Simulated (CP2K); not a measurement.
# C2H3F (SMILES C=CF) at B3LYP/6-31G(d) (spherical functions)

What is the vertical singlet–triplet gap of C2H3F at B3LYP/6-31G* (spherical functions)? 

The results are computed with CP2K 2026.2.

2 further runs of the same task are left out: 2 set aside as unsound or not needed.

**Measured values to compare with.**

From NIST CCCBDB, for the gas: dipole moment 1.43 D.

The runs below are set against these values where they give the same quantity.

## 1. Starting point

The species is C2H3F (6 atoms), meant as a singlet with charge 0. As SMILES, `C=CF`. Geometry: relaxed at PBE0-D4/def2-TZVP.

Bond lengths: C1–C2 1.316 Å, C2–F3 1.336 Å, C1–H4 1.082 Å, C1–H5 1.081 Å, C2–H6 1.084 Å. Angles: C1–C2–F3 122.3°, C1–C2–H6 125.7°, F3–C2–H6 112.0°, C2–C1–H4 121.6°, C2–C1–H5 119.2°, H4–C1–H5 119.2°.

## 2. A single-point energy at B3LYP/6-31G(d) (spherical functions)

Contents of mol.inp:

```
&GLOBAL
  PROJECT_NAME mol
  RUN_TYPE ENERGY
  PRINT_LEVEL MEDIUM
&END GLOBAL
&FORCE_EVAL
  METHOD QS
  &DFT
    BASIS_SET_FILE_NAME ./6_31gs.basis
    POTENTIAL_FILE_NAME POTENTIAL
    &QS
      METHOD GAPW
      EPS_DEFAULT 1.0E-10
    &END QS
    ! plane-wave cutoff in Ry
    &MGRID
      CUTOFF 280
      REL_CUTOFF 50
      NGRIDS 4
    &END MGRID
    ! no periodic images
    &POISSON
      PERIODIC NONE
      POISSON_SOLVER MULTIPOLE
    &END POISSON
    &SCF
      SCF_GUESS ATOMIC
      EPS_SCF 1.0E-07
      MAX_SCF 150
      ADDED_MOS 10
      &DIAGONALIZATION
        ALGORITHM STANDARD
      &END DIAGONALIZATION
      &MIXING
        METHOD DIRECT_P_MIXING
        ALPHA 0.4
      &END MIXING
    &END SCF
    &XC
      &XC_FUNCTIONAL
        &HYB_GGA_XC_B3LYP
        &END HYB_GGA_XC_B3LYP
      &END XC_FUNCTIONAL
      ! exact exchange
      &HF
        FRACTION 0.2
        &SCREENING
          EPS_SCHWARZ 1.0E-10
        &END SCREENING
        &MEMORY
          MAX_MEMORY 1050
        &END MEMORY
      &END HF
    &END XC
    ! extra output
    &PRINT
      &MOMENTS
        PERIODIC F
        REFERENCE COM
        MAX_MOMENT 1
      &END MOMENTS
      &MO ON
        ENERGIES T
        OCCUPATION_NUMBERS T
        NDIGITS 6
        &EACH
          QS_SCF 0
        &END EACH
        ADD_LAST NUMERIC
      &END MO
      &LOWDIN ON
      &END LOWDIN
      &HIRSHFELD OFF
      &END HIRSHFELD
    &END PRINT
  &END DFT
  &SUBSYS
    ! box in angstrom
    &CELL
      ABC 9.1 9.2 8.6
      PERIODIC NONE
    &END CELL
    &COORD
      SCALED T
      C    0.44095604   0.51582065   0.44973837
      C    0.55372527   0.50574457   0.54501744
      F    0.60605495   0.37790761   0.59372674
      H    0.38516484   0.42020109   0.40627326
      H    0.40315385   0.62209239   0.41405233
      H    0.61483516   0.59636413   0.59316860
    &END COORD
    &KIND C
      BASIS_SET 6-31Gs
      POTENTIAL ALL
      LEBEDEV_GRID 194
      RADIAL_GRID 100
    &END KIND
    &KIND F
      BASIS_SET 6-31Gs
      POTENTIAL ALL
      LEBEDEV_GRID 194
      RADIAL_GRID 100
    &END KIND
    &KIND H
      BASIS_SET 6-31Gs
      POTENTIAL ALL
      LEBEDEV_GRID 194
      RADIAL_GRID 100
    &END KIND
  &END SUBSYS
&END FORCE_EVAL
```

Command:

```bash
$ OMP_NUM_THREADS=1 cp2k.psmp -i mol.inp > mol.out 2>&1
```

Output, shortened:

```text
CP2K| version string:                                       CP2K version 2026.2
[...]
 GLOBAL| Method name                                                        CP2K
[...]
 GLOBAL| Run type                                                         ENERGY
[...]
 DFT| Spin restricted Kohn-Sham (RKS) calculation                            RKS
 DFT| Multiplicity                                                             1
[...]
 DFT| Charge                                                                   0
[...]
 FUNCTIONAL| HYB_GGA_XC_B3LYP:
[...]
 QS| Method:                                                                GAPW
[...]
 QS| Density cutoff [a.u.]:                                                140.0
[...]
 QS| Relative density cutoff [a.u.]:                                        25.0
[...]
                             - Atoms:                                          6
[...]
                             - Spherical basis functions:                     48
[...]
 Number of electrons:                                                         24
[...]
     1 P_Mix/Diag. 0.40E+00    4.0     0.54733497      -178.2481426885 -1.78E+02
[...]
    15 DIIS/Diag.  0.48E-07    2.3     0.00000002      -177.8162507652 -2.84E-13
  *** SCF run converged in    15 steps ***
[...]
  Overlap energy of the core charge distribution:               0.00000984800622
  Self energy of the core charge distribution:               -167.02030479950878
  Core Hamiltonian energy:                                    -17.73465729800841
  Hartree energy:                                              45.04100958249817
  Exchange-correlation energy:                                 -6.85311987748950
  Hartree-Fock Exchange energy:                                -4.29705455102611
[...]
                     Mulliken Population Analysis
 #  Atom  Element  Kind  Atomic population                           Net charge
       1     C        1          6.382226                             -0.382226
       2     C        1          5.776400                              0.223600
       3     F        2          9.289294                             -0.289294
       4     H        3          0.841023                              0.158977
       5     H        3          0.846790                              0.153210
       6     H        3          0.864268                              0.135732
 # Total charge                             24.000000                  0.000000
[...]
  Dipole moment [Debye]
    X= -0.3137830E+00 Y=  0.1116963E+01 Z= -0.2875725E+00  Total=      1.1953088
 ENERGY| Total FORCE_EVAL ( QS ) energy [hartree]           -177.816250765162692
[...]
```

Wall time 38 s (1 thread of AMD EPYC, shared host); peak memory 0.51 GiB.

## 3. The triplet, same level

Contents of molecule.xyz:

```xyz
6

C     -0.536200     0.076400    -0.442800
C      0.490000    -0.016300     0.376600
F      0.966200    -1.192400     0.795500
H     -1.043900    -0.803300    -0.816600
H     -0.880200     1.054100    -0.749700
H      1.046100     0.817400     0.790700
```

Contents of run.inp:

```
&GLOBAL
  PROJECT run
  RUN_TYPE ENERGY
  PRINT_LEVEL MEDIUM
&END GLOBAL

&FORCE_EVAL
  METHOD QS
  &DFT
    BASIS_SET_FILE_NAME ./6_31gs.basis
    POTENTIAL_FILE_NAME POTENTIAL
    MULTIPLICITY 3
    UKS T
    &QS
      METHOD GAPW
      EPS_DEFAULT 1.0E-10
    &END QS
    &MGRID
      CUTOFF 280
      REL_CUTOFF 50
      NGRIDS 4
    &END MGRID
    &POISSON
      PERIODIC NONE
      POISSON_SOLVER MULTIPOLE
    &END POISSON
    &SCF
      SCF_GUESS ATOMIC
      EPS_SCF 1.0E-06
      MAX_SCF 50
      &OT
        MINIMIZER DIIS
        PRECONDITIONER FULL_ALL
      &END OT
      &OUTER_SCF
        EPS_SCF 1.0E-06
        MAX_SCF 8
      &END OUTER_SCF
    &END SCF
    &XC
      &XC_FUNCTIONAL
        &HYB_GGA_XC_B3LYP
        &END HYB_GGA_XC_B3LYP
      &END XC_FUNCTIONAL
      &HF
        FRACTION 0.2
        &SCREENING
          EPS_SCHWARZ 1.0E-10
        &END SCREENING
        &MEMORY
          MAX_MEMORY 1050
        &END MEMORY
      &END HF
    &END XC
    &PRINT
      &MOMENTS
        PERIODIC F
        REFERENCE COM
        MAX_MOMENT 1
      &END MOMENTS
      &MO_CUBES
        NLUMO 1
        NHOMO -1
        WRITE_CUBE F
      &END MO_CUBES
      &LOWDIN ON
      &END LOWDIN
      &HIRSHFELD OFF
      &END HIRSHFELD
    &END PRINT
  &END DFT
  &SUBSYS
    &CELL
      ABC 9.1 9.2 8.6
      PERIODIC NONE
    &END CELL
    &TOPOLOGY
      COORD_FILE_NAME molecule.xyz
      COORD_FILE_FORMAT XYZ
      &CENTER_COORDINATES
      &END CENTER_COORDINATES
    &END TOPOLOGY
    &KIND C
      BASIS_SET 6-31Gs
      POTENTIAL ALL
      LEBEDEV_GRID 194
      RADIAL_GRID 100
    &END KIND
    &KIND F
      BASIS_SET 6-31Gs
      POTENTIAL ALL
      LEBEDEV_GRID 194
      RADIAL_GRID 100
    &END KIND
    &KIND H
      BASIS_SET 6-31Gs
      POTENTIAL ALL
      LEBEDEV_GRID 194
      RADIAL_GRID 100
    &END KIND
  &END SUBSYS
&END FORCE_EVAL
```

Command:

```bash
$ OMP_NUM_THREADS=1 cp2k.psmp -i run.inp -o run.out
```

Output, shortened:

```text
CP2K| version string:                                       CP2K version 2026.2
[...]
 GLOBAL| Method name                                                        CP2K
[...]
 GLOBAL| Run type                                                         ENERGY
[...]
 DFT| Spin unrestricted (spin-polarized) Kohn-Sham calculation               UKS
 DFT| Multiplicity                                                             3
[...]
 DFT| Charge                                                                   0
[...]
 FUNCTIONAL| HYB_GGA_XC_B3LYP:
[...]
 QS| Method:                                                                GAPW
[...]
 QS| Density cutoff [a.u.]:                                                140.0
[...]
 QS| Relative density cutoff [a.u.]:                                        25.0
[...]
                             - Atoms:                                          6
[...]
                             - Spherical basis functions:                     48
[...]
 Number of electrons:                                                         13
[...]
     1 OT DIIS     0.15E+00    5.9     0.26736099      -165.1608275421 -1.65E+02
[...]
     6 OT DIIS     0.15E+00    4.0     0.00000092      -177.6451624669 -8.32E-09
  *** SCF run converged in     6 steps ***
[...]
  Overlap energy of the core charge distribution:               0.00000984800032
  Self energy of the core charge distribution:               -167.02030479950878
  Core Hamiltonian energy:                                    -17.41431053633165
  Hartree energy:                                              44.90254314729405
  Exchange-correlation energy:                                 -6.89126604587792
  Hartree-Fock Exchange energy:                                -4.31582380891774
[...]
  Dipole moment [Debye]
    X= -0.5250096E+00 Y=  0.9509340E+00 Z= -0.4503361E+00  Total=      1.1758883
[...]
 HOMO - LUMO gap [eV] :    5.845043
 ENERGY| Total FORCE_EVAL ( QS ) energy [hartree]           -177.645162466867134
[...]
```

Run time: 3.9 min. Hardware: 1 thread of AMD EPYC, shared host; peak memory 0.6 GiB.

## 4. Summary of results

Level: B3LYP/6-31G* (spherical functions).

| quantity | value |
| --- | --- |
| singlet: total energy | -177.81625 Eh |
| singlet: dipole moment | 1.20 D |
| singlet: HOMO energy | -7.07 eV |
| singlet: LUMO energy | 0.69 eV |
| singlet: HOMO–LUMO gap | 7.76 eV |
| triplet: total energy | -177.64516 Eh |
| triplet: dipole moment | 1.18 D |
| triplet: HOMO energy (highest over α and β) | -2.45 eV |
| triplet: ⟨S²⟩ | 2.006 |
| vertical energy of the triplet above the singlet | 4.656 eV |

What this shows: At this shape the triplet lies 4.66 eV (107 kcal/mol) above the singlet. At B3LYP/6-31G*: The measured dipole moment is 1.43 D (NIST CCCBDB); the computed value is 0.23 D (16 %) too low.
